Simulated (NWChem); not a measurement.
# C3HN (cyanoacetylene): SVWN5/def2-TZVP

What is the vertical ionisation energy of C3HN (cyanoacetylene) at SVWN5/def2-TZVP? 

Program for the calculation: NWChem 7.3.0.

3 further runs of the same task are left out: 3 that didn't finish.

**What was measured.**

NIST CCCBDB quotes, for the gas: dipole moment 3.72 D.

The results are compared with them further down.

**1. Starting point**

C3HN has 5 atoms, charge 0, and is taken as a singlet. SMILES: `C#CC#N`. The shape is that of a PBE0-D4/def2-TZVP optimisation.

Bond lengths: C1–C2 1.201 Å, C2–C3 1.369 Å, C3–N4 1.154 Å, C1–H5 1.066 Å. Angles: C1–C2–C3 180.0°, C2–C3–N4 180.0°, C2–C1–H5 179.9°.

**2. The energy at SVWN5/def2-TZVP**

Contents of c3hn.nw:

```
start c3hn
title "C3HN"
memory 2200 mb

geometry units bohr noautosym nocenter noautoz
C   -0.26040426   2.36782683   0.28119125
C   -0.00056692   0.13020213   0.00396842
C    0.29763186  -2.41998328  -0.31180481
N    0.55009927  -4.57011366  -0.57750030
H   -0.49246263   4.35298413   0.52591078
end

basis spherical bse
* library def2-TZVP
end

dft
xc slater vwn_5
mult 1
grid fine
convergence energy 1e-08
iterations 100
mulliken
noprint "final vectors analysis"
end

task dft energy
```

The run is started by

```
nwchem c3hn.nw > c3hn.out
```

The log of the run:

```text
[...]
          Wavefunction type:  closed shell.
          No. of atoms     :     5
          No. of electrons :    26
[...]
          Charge           :     0
          Spin multiplicity:     1
[...]
          AO basis - number of functions:   130
[...]
              XC Information
              --------------
                        Slater Exchange Functional  1.000 local
                      VWN V Correlation Functional  1.000 local
[...]
 d= 0,ls=0.0,diis     1   -168.0301669746 -2.45D+02  2.88D-02  1.74D+00     4.0
[...]
 d= 0,ls=0.0,diis    13   -168.1404708172 -4.92D-10  1.24D-07  2.12D-10    42.6
         Total DFT energy =     -168.140470817214
      One electron energy =     -380.101418198924
           Coulomb energy =      156.549913459203
    Exchange-Corr. energy =      -21.838981234809
 Nuclear repulsion energy =       77.250015157316
[...]
      Total Density - Mulliken Population Analysis
     ---------------------------------------------
    Atom       Charge   Shell Charges
 -----------   ------   -------------------------------------------------------
    1 C    6     6.17   0.84  1.12  0.59  0.52  0.00  1.32  1.28  0.48  0.01 -0.00  0.00
    2 C    6     6.02   0.84  1.12  0.62  0.11  0.08  1.37  1.36  0.44  0.01  0.05  0.01
    3 C    6     6.18   0.84  1.12  0.58  0.55 -0.02  1.38  1.18  0.41  0.02  0.10  0.02
    4 N    7     6.87   0.81  1.16  0.63  0.80  0.24  1.46  1.16  0.58  0.01  0.02  0.00
    5 H    1     0.75   0.25  0.43  0.05  0.02
[...]
```

It took 44 s on 1 thread of Intel Xeon Platinum 8259CL at 2.50GHz (Skylake/Cascade Lake), shared host; peak memory 0.12 GiB.

**3. The doublet cation**

Contents of geom.nw:

```
start geom
title "C3HN"
memory total 2200 mb
charge 1

geometry noautosym nocenter noautoz
 C       -0.137800       1.253000       0.148800
 C       -0.000300       0.068900       0.002100
 C        0.157500      -1.280600      -0.165000
 N        0.291100      -2.418400      -0.305600
 H       -0.260600       2.303500       0.278300
end

basis spherical bse
 C library def2-TZVP
 N library def2-TZVP
 H library def2-TZVP
end

dft
 xc slater vwn_5
 mult 2
 grid fine
 convergence energy 1e-08
 maxiter 100
 mulliken
 print low
end

task dft energy
```

The run is started by

```
nwchem geom.nw > geom.out
```

The log of the run:

```text
[...]
 d= 0,ls=0.0,diis     1   -167.5663103570 -2.45D+02  1.48D-02  6.13D-01     5.1
[...]
 d= 0,ls=0.5,diis    38   -167.7112030448 -8.94D-09  5.61D-08  2.64D-08   143.9
[...]
         Total DFT energy =     -167.711203051548
      One electron energy =     -372.633250230534
           Coulomb energy =      149.179111275856
    Exchange-Corr. energy =      -21.507084773266
 Nuclear repulsion energy =       77.250020676396
[...]
      Total Density - Mulliken Population Analysis
     ---------------------------------------------
    Atom       Charge   Shell Charges
 -----------   ------   -------------------------------------------------------
    1 C    6     5.88   0.84  1.12  0.62  0.57  0.03  1.26  1.17  0.25  0.01  0.01  0.01
    2 C    6     5.80   0.84  1.12  0.63  0.18  0.05  1.34  1.28  0.29  0.01  0.04  0.01
    3 C    6     5.95   0.84  1.12  0.58  0.56  0.04  1.37  1.15  0.17  0.02  0.07  0.02
    4 N    7     6.70   0.81  1.16  0.65  0.88  0.33  1.40  1.07  0.36  0.01  0.02  0.00
    5 H    1     0.67   0.24  0.39  0.02  0.02
[...]
      <S2> =      0.7531 (Exact =     0.7500)
[...]
```

Run time: 2.5 min. Hardware: 1 thread of Intel Xeon Platinum 8259CL at 2.50GHz (Skylake/Cascade Lake), shared host; peak memory 0.12 GiB.

**4. Summary of results**

At SVWN5/def2-TZVP:

| quantity | value |
| --- | --- |
| singlet C3HN: total energy | -168.14047 Eh |
| singlet C3HN: dipole moment | 3.84 D |
| doublet cation: total energy | -167.71120 Eh |
| doublet cation: ⟨S²⟩ | 0.753 |
| vertical ionisation energy (to the doublet cation) | 11.681 eV |

The vertical ionisation energy comes to 11.68 eV (269 kcal/mol). Mulliken charges (singlet C3HN) run from -0.18 on C3 to +0.25 on H5; they depend strongly on the basis. At SVWN5/def2-TZVP: Experiment gives 3.72 D for the dipole moment (NIST CCCBDB), so the computed value is 0.12 D (3 %) too high. Mulliken charges (doublet cation) run from +0.05 on C3 to +0.33 on H5; they depend strongly on the basis.
